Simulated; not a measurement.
**PH (triplet): one geometry, many settings at distance P1–H2 = 4.777 Å**

Aim: run PH (triplet) at one geometry under a spread of methods and options, and see what each costs and gives.

Program: an electronic-structure code, Gaussian basis. Level of theory: the settings change from run to run. These are calculated values, not measurements.

19 further runs of the same task are left out: 1 for a known fault of the program, 16 that didn't finish, 2 set aside as unsound or not needed.

## Step 1: The system

The geometry derives from a PBE0/def2-TZVP stationary point (not a proven minimum). One bond is set to the value named and the two fragments are kept rigid.

2 atoms, charge 0, spin multiplicity 3.

Atoms are counted from 1 here; the program's logs count them from 0.

No contacts short enough for the rule that draws bonds.

## Step 2: CISDTQ/6-31G

in.yaml reads:

```yaml
crystal:
  periodic: [false, false, false]
  atoms:
    - {symbol: P, position_ang: [0.000000, 0.000000, 0.000000]}
    - {symbol: H, position_ang: [0.000000, 0.000000, 4.777000]}
basis:
  gaussian: {orbitals: 6-31G}
magnetization: {spin_polarized: false, initial_magnetization: 2}
correlation: {active_space: {ras: {orbitals: [2, 2, 6], electrons: 6, max_holes: 4, max_particles: 4}, fixed_orbitals: true}}
output: {forces: true}
```

Launch:

```bash
$ dft run in.yaml --threads 1 --pin off --events-out ev --progress --plain --max-ram 2393MiB
```

Log:

```text
Functional definition: HF
  name "HF"
  cite "Fock, Z. Phys. 61, 126 (1930) doi:10.1007/BF01340294"
  parent pbe
  exchange = exact_x
  correlation = 0
173 factors; integrals over basis functions are off by at most 1.8e-4 eV
mean field evaluation 1: about -9274.2878 eV, gradient 1.5e1 eV
mean field evaluation 2: about -9274.2878 eV, gradient 1.5e1 eV
mean field evaluation 4: about -9280.8055 eV, gradient 7.9e0 eV
mean field evaluation 8: about -9281.6205 eV, gradient 1.5e0 eV
mean field evaluation 16: about -9274.2878 eV, gradient 1.5e1 eV
mean field evaluation 32: about -9281.6345 eV, gradient 3.5e-6 eV
mean field evaluation 64: about -9281.6345 eV, gradient 1.0e-3 eV
mean field evaluation 96: about -9281.6341 eV, gradient 9.6e-4 eV
mean field evaluation 128: about -9281.6350 eV, gradient 5.5e-3 eV
mean field evaluation 160: about -9281.6352 eV, gradient 2.6e-1 eV
mean field evaluation 192: about -9281.6352 eV, gradient 2.8e-1 eV
mean field evaluation 224: about -9281.4765 eV, gradient 4.4e0 eV
mean field -9281.63494316 eV, -341.0937928430 hartree, gradient 1.7e-6 eV, S^2 2.000000; 17 other end points of the search recorded, 0 dependent functions left out
reference -9281.63494316 eV, -341.0937928430 hartree; 9, 7 occupied and 6, 8 virtual orbitals, 173 factors
state -9284.61039481 eV, -341.2031386742 hartree
the calculation of the forces begins
Total energy: -9284.61039481 eV, -341.2031386742 hartree
Atom 0 at     0.000000     0.000000     0.000000 Å, force     0.000000    -0.000000     0.003273 eV/Å
Atom 1 at     0.000000     0.000000     4.777000 Å, force    -0.000000     0.000000    -0.003273 eV/Å
Dipole moment:    -0.000000     0.000000     0.000013 e Å
```

Wall time 1.8 s (1 thread of Intel Xeon at 2.50GHz, shared host).

From the report: 2,880 determinants.

## Step 3: MP2 on ROHF/6-31++G**

in.yaml reads:

```yaml
crystal:
  periodic: [false, false, false]
  atoms:
    - {symbol: P, position_ang: [0.000000, 0.000000, 0.000000]}
    - {symbol: H, position_ang: [0.000000, 0.000000, 4.777000]}
basis:
  gaussian: {orbitals: "6-31++G**"}
magnetization: {spin_polarized: false, initial_magnetization: 2}
correlation: {method: mp2, electrons: outside_noble_gas}
```

Same command.

Log, cut to the lines that bear on the results:

```text
Functional definition: HF
  name "HF"
  cite "Fock, Z. Phys. 61, 126 (1930) doi:10.1007/BF01340294"
  parent pbe
[...]
249 factors; integrals over basis functions are off by at most 1.0e-3 eV
[...]
mean field -9281.71632669 eV, -341.0967836326 hartree, gradient 1.5e-6 eV, S^2 2.000000; 13 other end points of the search recorded, 0 dependent functions left out
unrestricted determinant -9284.23699188 eV, -341.1894163696 hartree, S^2 3.0002
5 core orbitals not correlated: weight in the atoms' cores, before any rotation towards them, 1.000 or more for the frozen orbitals, at most 0.000 for the correlated occupied ones
reference -9281.71632669 eV, -341.0967836326 hartree; 4, 2 occupied and 20, 22 virtual orbitals, 249 factors
second order -1.72065192 eV of doubles, -0.05583204 eV of singles
WARN: the method's energy lies above the unrestricted determinant's, so it is not that of the lowest state
Total energy: -9283.49281066 eV, -341.1620682142 hartree
```

Run time: 1.4 s. Hardware: 1 thread of Intel Xeon at 2.50GHz, shared host.

The report marks this result as in doubt.

## Step 4: CCSD on UHF/cc-pVDZ

in.yaml reads:

```yaml
crystal:
  periodic: [false, false, false]
  atoms:
    - {symbol: P, position_ang: [0.000000, 0.000000, 0.000000]}
    - {symbol: H, position_ang: [0.000000, 0.000000, 4.777000]}
basis:
  gaussian: {orbitals: cc-pVDZ}
magnetization: {spin_polarized: true, initial_magnetization: 2}
correlation: {method: ccsd, electrons: outside_noble_gas}
```

Same command.

Log, cut to the lines that bear on the results:

```text
Functional definition: HF
  name "HF"
  cite "Fock, Z. Phys. 61, 126 (1930) doi:10.1007/BF01340294"
  parent pbe
[...]
235 factors; integrals over basis functions are off by at most 2.2e-4 eV
[...]
mean field -9284.75223105 eV, -341.2083510600 hartree, gradient 9.4e-7 eV, S^2 2.999809; 10 other end points of the search recorded, 0 dependent functions left out
determinant -9284.75223105 eV, -341.2083510600 hartree, with singles and doubles -9286.96396058 eV, -341.2896306211 hartree
determinant -9283.87003784 eV, -341.1759310576 hartree, with singles and doubles -9286.13919052 eV, -341.2593208805 hartree
determinant -9283.86879117 eV, -341.1758852431 hartree, with singles and doubles -9286.13684464 eV, -341.2592346708 hartree
determinant -9282.29708547 eV, -341.1181261240 hartree, with singles and doubles -9284.92388544 eV, -341.2146592426 hartree
determinant -9282.29624911 eV, -341.1180953886 hartree, with singles and doubles -9284.92326024 eV, -341.2146362667 hartree
determinant -9282.29574763 eV, -341.1180769595 hartree, with singles and doubles -9284.92280866 eV, -341.2146196715 hartree
5 core orbitals not correlated: weight in the atoms' cores, before any rotation towards them, 1.000 or more for the frozen orbitals, at most 0.000 for the correlated occupied ones
reference -9284.75223105 eV, -341.2083510600 hartree; 4, 2 occupied and 14, 16 virtual orbitals, 235 factors
second order -1.72862302 eV of doubles, -0.00000000 eV of singles
cycle   1  -2.21177080 eV  change   -4.1e-5 eV  update   2.2e-5
[...]
cycle   6  -2.21178374 eV  change   -2.4e-6 eV  update   5.2e-6
Total energy: -9286.96401479 eV, -341.2896326131 hartree
```

It took 1.9 s on 1 thread of Intel Xeon at 2.50GHz, shared host.

From the report: ⟨S²⟩ of the determinant 3.000 (pure triplet: 2.00); correlation -2.2118 eV; T1 0.003; largest double amplitude 0.06. The determinant is far from a pure spin state, so its energy mixes those of several spin states (harmless only where they are near-degenerate, as at dissociation).

## Step 5: CISD/def2-SVPD

in.yaml reads:

```yaml
crystal:
  periodic: [false, false, false]
  atoms:
    - {symbol: P, position_ang: [0.000000, 0.000000, 0.000000]}
    - {symbol: H, position_ang: [0.000000, 0.000000, 4.777000]}
basis:
  gaussian: {orbitals: def2-SVPD, fitting: {mean_field: def2-universal-jkfit}}
magnetization: {spin_polarized: false, initial_magnetization: 2}
correlation: {active_space: {ras: {orbitals: [2, 2, 23], electrons: 6, max_holes: 2, max_particles: 2}, fixed_orbitals: true}}
accuracy: high
```

The command is unchanged.

Log:

```text
Functional definition: HF
  name "HF"
  cite "Fock, Z. Phys. 61, 126 (1930) doi:10.1007/BF01340294"
  parent pbe
  exchange = exact_x
  correlation = 0
146 factors; integrals over basis functions are off by at most 7.0e-1 eV
mean field evaluation 1: about -9272.0227 eV, gradient 1.4e1 eV
mean field evaluation 2: about -9266.5138 eV, gradient 2.6e1 eV
mean field evaluation 4: about -9278.8923 eV, gradient 5.5e0 eV
mean field evaluation 8: about -9279.1428 eV, gradient 8.5e-2 eV
mean field evaluation 16: about -9279.1485 eV, gradient 7.2e-2 eV
mean field evaluation 32: about -9279.1488 eV, gradient 9.6e-2 eV
mean field evaluation 64: about -9279.1489 eV, gradient 6.5e-3 eV
mean field evaluation 96: about -9279.1410 eV, gradient 2.5e-8 eV
mean field evaluation 128: about -9279.1429 eV, gradient 1.5e-6 eV
mean field -9279.14892314 eV, -341.0024332923 hartree, gradient 9.0e-9 eV, S^2 2.000000; 16 other end points of the search recorded, 0 dependent functions left out
reference -9279.14892314 eV, -341.0024332923 hartree; 9, 7 occupied and 23, 25 virtual orbitals, 146 factors
state -9283.09923949 eV, -341.1476047407 hartree
Total energy: -9283.09923949 eV, -341.1476047407 hartree
```

Wall time 2.4 s (1 thread of Intel Xeon at 2.50GHz, shared host).

From the report: 4,964 determinants.

## Step 6: BCCD/cc-pVTZ-DK

in.yaml reads:

```yaml
crystal:
  periodic: [false, false, false]
  atoms:
    - {symbol: P, position_ang: [0.000000, 0.000000, 0.000000]}
    - {symbol: H, position_ang: [0.000000, 0.000000, 4.777000]}
basis:
  gaussian: {orbitals: cc-pVTZ-DK}
magnetization: {spin_polarized: true, initial_magnetization: 2}
hamiltonian: {xc: {name: PBE}}
correlation: {method: bccd, electrons: valence, diis_vectors: 2}
accuracy: high
```

Same command.

Log, cut to the lines that bear on the results:

```text
Functional definition: PBE
  name "PBE"
  cite "Perdew, Burke & Ernzerhof, Phys. Rev. Lett. 77, 3865 (1996) doi:10.1103/PhysRevLett.77.3865"
  parent pbe
[...]
465 factors; integrals over basis functions are off by at most 3.9e-9 eV
[...]
mean field -9318.05120312 eV, -342.4320657127 hartree, gradient 1.8e-8 eV, S^2 2.999375; 0 other end points of the search recorded, 0 dependent functions left out
5 core orbitals not correlated: weight in the atoms' cores, before any rotation towards them, 1.000 or more for the frozen orbitals, at most 0.000 for the correlated occupied ones
reference -9307.00462853 eV, -342.0261115841 hartree; 4, 2 occupied and 39, 41 virtual orbitals, 465 factors
second order -2.27962056 eV of doubles, -0.03718668 eV of singles
cycle   1  -2.68753846 eV  change   -3.7e-1 eV  update   4.4e-2
[...]
cycle  61  -2.79105041 eV  change  -3.7e-13 eV  update  6.4e-10
Total energy: -9309.79567894 eV, -342.1286807947 hartree
Relativity: scalar
```

Run time: 7.5 s. Hardware: 1 thread of Intel Xeon at 2.50GHz, shared host.

From the report: ⟨S²⟩ of the determinant 2.999 (pure triplet: 2.00); correlation -2.7911 eV; largest double amplitude 0.06. The determinant is far from a pure spin state, so its energy mixes those of several spin states (harmless only where they are near-degenerate, as at dissociation).

## Step 7: CCSDT on UHF/def2-SVPD

in.yaml reads:

```yaml
crystal:
  periodic: [false, false, false]
  atoms:
    - {symbol: P, position_ang: [0.000000, 0.000000, 0.000000]}
    - {symbol: H, position_ang: [0.000000, 0.000000, 4.777000]}
basis:
  gaussian: {orbitals: def2-SVPD}
magnetization: {spin_polarized: true, initial_magnetization: 2}
correlation: {method: ccsdt, electrons: outside_noble_gas}
accuracy: high
```

The command is unchanged.

Log, cut to the lines that bear on the results:

```text
Functional definition: HF
  name "HF"
  cite "Fock, Z. Phys. 61, 126 (1930) doi:10.1007/BF01340294"
  parent pbe
[...]
462 factors; integrals over basis functions are off by at most 3.8e-9 eV
[...]
mean field -9281.73380929 eV, -341.0974261062 hartree, gradient 3.9e-8 eV, S^2 3.000578; 10 other end points of the search recorded, 0 dependent functions left out
determinant -9281.73380929 eV, -341.0974261062 hartree, with singles and doubles -9284.07869730 eV, -341.1835991511 hartree
determinant -9280.87887064 eV, -341.0660076904 hartree, with singles and doubles -9283.23995241 eV, -341.1527758451 hartree
determinant -9280.87705222 eV, -341.0659408645 hartree, with singles and doubles -9283.23861827 eV, -341.1527268164 hartree
determinant -9279.26349603 eV, -341.0066437684 hartree, with singles and doubles -9282.03688976 eV, -341.1085641080 hartree
determinant -9279.25716428 eV, -341.0064110810 hartree, with singles and doubles -9282.03245683 eV, -341.1084012008 hartree
determinant -9279.25536061 eV, -341.0063447971 hartree, with singles and doubles -9282.03067408 eV, -341.1083356859 hartree
5 core orbitals not correlated: weight in the atoms' cores, before any rotation towards them, 1.000 or more for the frozen orbitals, at most 0.000 for the correlated occupied ones
reference -9281.73380929 eV, -341.0974261062 hartree; 4, 2 occupied and 23, 25 virtual orbitals, 462 factors
second order -1.83687331 eV of doubles, -0.00000000 eV of singles
cycle   1  -2.22256644 eV  change   -3.9e-1 eV  update   4.8e-2
[...]
cycle  51  -2.38892875 eV  change  -4.3e-11 eV  update  5.9e-10
Total energy: -9284.12273804 eV, -341.1852176186 hartree
```

Run time: 9 s. Hardware: 1 thread of Intel Xeon at 2.50GHz, shared host.

From the report: ⟨S²⟩ of the determinant 3.001 (pure triplet: 2.00); correlation -2.3889 eV; T1 0.003; largest double amplitude 0.05. The determinant is far from a pure spin state, so its energy mixes those of several spin states (harmless only where they are near-degenerate, as at dissociation).

## Step 8: CCSD(T) on ROHF/6-31G

in.yaml reads:

```yaml
crystal:
  periodic: [false, false, false]
  atoms:
    - {symbol: P, position_ang: [0.000000, 0.000000, 0.000000]}
    - {symbol: H, position_ang: [0.000000, 0.000000, 4.777000]}
basis:
  gaussian: {orbitals: 6-31G, point_charges: [{charge: -1.00, position_ang: [3.364, 0.814, 0.686]}]}
magnetization: {spin_polarized: false, initial_magnetization: 2}
correlation: {method: ccsd_t, electrons: outside_noble_gas, diis_vectors: 12}
output: {forces: true}
```

Launched as before.

Log, cut to the lines that bear on the results:

```text
Functional definition: HF
  name "HF"
  cite "Fock, Z. Phys. 61, 126 (1930) doi:10.1007/BF01340294"
  parent pbe
[...]
173 factors; integrals over basis functions are off by at most 1.8e-4 eV
[...]
mean field -9282.06944594 eV, -341.1097605257 hartree, gradient 2.2e-12 eV, S^2 2.000000; 23 other end points of the search recorded, 0 dependent functions left out
[...]
determinant -9282.06944594 eV, -341.1097605257 hartree, with singles and doubles -9282.96951225 eV, -341.1428373526 hartree
determinant -9282.06880247 eV, -341.1097368787 hartree, with singles and doubles -9282.96851647 eV, -341.1428007580 hartree
determinant -9281.72710213 eV, -341.0971796225 hartree, with singles and doubles -9282.72371911 eV, -341.1338046213 hartree
determinant -9281.72705186 eV, -341.0971777753 hartree, with singles and doubles -9282.72351707 eV, -341.1337971963 hartree
[...]
unrestricted determinant -9284.27249769 eV, -341.1907211843 hartree, S^2 3.0000
5 core orbitals not correlated: weight in the atoms' cores, before any rotation towards them, 1.000 or more for the frozen orbitals, at most 0.000 for the correlated occupied ones
reference -9278.92364978 eV, -340.9941546492 hartree; 4, 2 occupied and 6, 8 virtual orbitals, 173 factors
second order -3.84131656 eV of doubles, -0.05407173 eV of singles
cycle   1  -5.77879119 eV  change    9.5e-7 eV  update   1.5e-6
[...]
cycle  20  -5.77878722 eV  change    4.2e-8 eV  update   1.6e-8
perturbative correction -0.01332186 eV, -0.0004895694 hartree
WARN: these amplitudes may be one of several solutions (largest doubles amplitude 0.05, level shift 10.39 eV)
[...]
Total energy: -9284.71575887 eV, -341.2070107320 hartree
Atom 0 at     0.000000     0.000000     0.000000 Å, force     0.104456     0.025276     0.016424 eV/Å
Atom 1 at     0.000000     0.000000     4.777000 Å, force     0.000136     0.000033     0.004713 eV/Å
Dipole moment:     0.149287     0.036124     0.032351 e Å
```

Wall time 3 s (1 thread of Intel Xeon at 2.50GHz, shared host).

From the report: correlation -5.7921 eV; T1 0.434; largest double amplitude 0.05. The report flags that the cluster equations may have other roots.

## Step 9: CCSDT(Q) on ROHF/STO-3G

in.yaml reads:

```yaml
crystal:
  periodic: [false, false, false]
  atoms:
    - {symbol: P, position_ang: [0.000000, 0.000000, 0.000000]}
    - {symbol: H, position_ang: [0.000000, 0.000000, 4.777000]}
basis:
  gaussian: {orbitals: STO-3G}
magnetization: {spin_polarized: false, initial_magnetization: 2}
correlation: {method: ccsdt_q, electrons: valence}
```

Same command.

Log, cut to the lines that bear on the results:

```text
Functional definition: HF
  name "HF"
  cite "Fock, Z. Phys. 61, 126 (1930) doi:10.1007/BF01340294"
  parent pbe
[...]
139 factors; integrals over basis functions are off by at most 1.7e-8 eV
[...]
mean field -9176.09961376 eV, -337.2154410219 hartree, gradient 1.2e-10 eV, S^2 2.000000; 12 other end points of the search recorded, 0 dependent functions left out
[...]
determinant -9176.09961376 eV, -337.2154410219 hartree, with singles and doubles -9176.88317170 eV, -337.2442362451 hartree
determinant -9176.09960504 eV, -337.2154407015 hartree, with singles and doubles -9176.71737682 eV, -337.2381433958 hartree
determinant -9176.09958200 eV, -337.2154398549 hartree, with singles and doubles -9176.91279478 eV, -337.2453248732 hartree
determinant -9171.71495344 eV, -337.0543077273 hartree, with singles and doubles -9177.29257149 eV, -337.2592814098 hartree
determinant -9176.09961376 eV, -337.2154410219 hartree, with singles and doubles -9176.91009308 eV, -337.2452255877 hartree
[...]
determinant -9171.31861087 eV, -337.0397424065 hartree, with singles and doubles -9177.35974984 eV, -337.2617501686 hartree
determinant -9171.31861087 eV, -337.0397424065 hartree, with singles and doubles -9179.36241253 eV, -337.3353466651 hartree
unrestricted determinant -9179.36256258 eV, -337.3353521796 hartree, S^2 3.0000
5 core orbitals not correlated: weight in the atoms' cores, before any rotation towards them, 1.000 or more for the frozen orbitals, at most 0.000 for the correlated occupied ones
reference -9171.71495344 eV, -337.0543077273 hartree; 4, 2 occupied and 1, 3 virtual orbitals, 139 factors
second order -7.66870270 eV of doubles, -0.10143749 eV of singles
cycle   1  -7.64706160 eV  change   -1.4e-5 eV  update   1.7e-6
[...]
cycle  45  -7.64706682 eV  change   -2.2e-7 eV  update   2.2e-8
perturbative correction 0.00000000 eV, 0.0000000000 hartree
WARN: these amplitudes may be one of several solutions (largest doubles amplitude 0.06, level shift 17.67 eV)
WARN: the method's energy lies above the unrestricted determinant's, so it is not that of the lowest state
Total energy: -9179.36202026 eV, -337.3353322496 hartree
```

It took 3.3 s on 1 thread of Intel Xeon at 2.50GHz, shared host.

From the report: correlation -7.6471 eV; T1 0.419; largest double amplitude 0.06. The report flags that the cluster equations may have other roots.

## Step 10: FCI/6-31G

Edit in.yaml of step 9 so:

```diff
@@ -6,4 +6,5 @@
 basis:
-  gaussian: {orbitals: STO-3G}
+  gaussian: {orbitals: 6-31G}
 magnetization: {spin_polarized: false, initial_magnetization: 2}
-correlation: {method: ccsdt_q, electrons: valence}
+correlation: {method: fci, electrons: outside_noble_gas}
+output: {forces: true}
```

Same command.

Log, cut to the lines that bear on the results:

```text
Functional definition: HF
  name "HF"
  cite "Fock, Z. Phys. 61, 126 (1930) doi:10.1007/BF01340294"
  parent pbe
[...]
268 factors; integrals over basis functions are off by at most 3.0e-8 eV
[...]
mean field -9281.63494712 eV, -341.0937929887 hartree, gradient 1.7e-6 eV, S^2 2.000000; 17 other end points of the search recorded, 0 dependent functions left out
[...]
determinant -9281.63494712 eV, -341.0937929887 hartree, with singles and doubles -9282.63930447 eV, -341.1307024404 hartree
determinant -9281.63453427 eV, -341.0937778164 hartree, with singles and doubles -9282.63947196 eV, -341.1307085956 hartree
determinant -9281.63410212 eV, -341.0937619353 hartree, with singles and doubles -9282.63853679 eV, -341.1306742287 hartree
determinant -9278.56153570 eV, -340.9808472020 hartree, with singles and doubles -9283.15563277 eV, -341.1496771556 hartree
[...]
determinant -9278.56153570 eV, -340.9808472020 hartree, with singles and doubles -9284.60616729 eV, -341.2029833158 hartree
unrestricted determinant -9284.17865972 eV, -341.1872727023 hartree, S^2 3.0000
5 core orbitals not correlated: weight in the atoms' cores, before any rotation towards them, 1.000 or more for the frozen orbitals, at most 0.000 for the correlated occupied ones
reference -9281.63494712 eV, -341.0937929887 hartree; 4, 2 occupied and 6, 8 virtual orbitals, 268 factors
state -9284.61070046 eV, -341.2031499068 hartree
5 core orbitals not correlated: weight in the atoms' cores, before any rotation towards them, 1.000 or more for the frozen orbitals, at most 0.000 for the correlated occupied ones
state -9284.61246281 eV, -341.2032146719 hartree
[...]
Total energy: -9284.61246281 eV, -341.2032146719 hartree
Atom 0 at     0.000000     0.000000     0.000000 Å, force     0.000000     0.000000     0.003237 eV/Å
Atom 1 at     0.000000     0.000000     4.777000 Å, force    -0.000000     0.000000    -0.003237 eV/Å
Dipole moment:    -0.000000     0.000000     0.000175 e Å
```

It took 2.9 s on 1 thread of Intel Xeon at 2.50GHz, shared host.

From the report: 3,584 determinants, symmetry A2.

## Step 11: The runs in one table

 † marks a result that the program doubts.

| level | correlated | functions | energy (eV) | time |
| --- | --- | --- | --- | --- |
| CISDTQ/6-31G | outside noble gas | 15 | -9284.6104 | 1.8 s |
| MP2 on ROHF/6-31++G** † | outside noble gas | 29 | -9283.4928 | 1.4 s |
| CCSD on UHF/cc-pVDZ | outside noble gas | 23 | -9286.9640 | 1.9 s |
| CISD/def2-SVPD | outside noble gas | 32 | -9283.0992 | 2.4 s |
| BCCD/cc-pVTZ-DK (on PBE orbitals) | valence | 48 | -9309.7957 | 7.5 s |
| CCSDT on UHF/def2-SVPD | outside noble gas | 32 | -9284.1227 | 9 s |
| CCSD(T) on ROHF/6-31G (beside a point charge) † | outside noble gas | 15 | -9284.7158 | 3 s |
| CCSDT(Q) on ROHF/STO-3G † | valence | 10 | -9179.3620 | 3.3 s |
| FCI/6-31G | outside noble gas | 15 | -9284.6125 | 2.9 s |

## Step 12: Outcome

| quantity | value |
| --- | --- |
| runs | 9 |
| quickest | MP2 on ROHF/6-31++G** †, 1.4 s |
| slowest | CCSDT on UHF/def2-SVPD, 9 s |

Total energies in different bases, with other cores or another treatment of relativity can't be set against each other. CCSDT on UHF/def2-SVPD took 6 times as long as MP2 on ROHF/6-31++G** †; the jobs differ in more than the method.
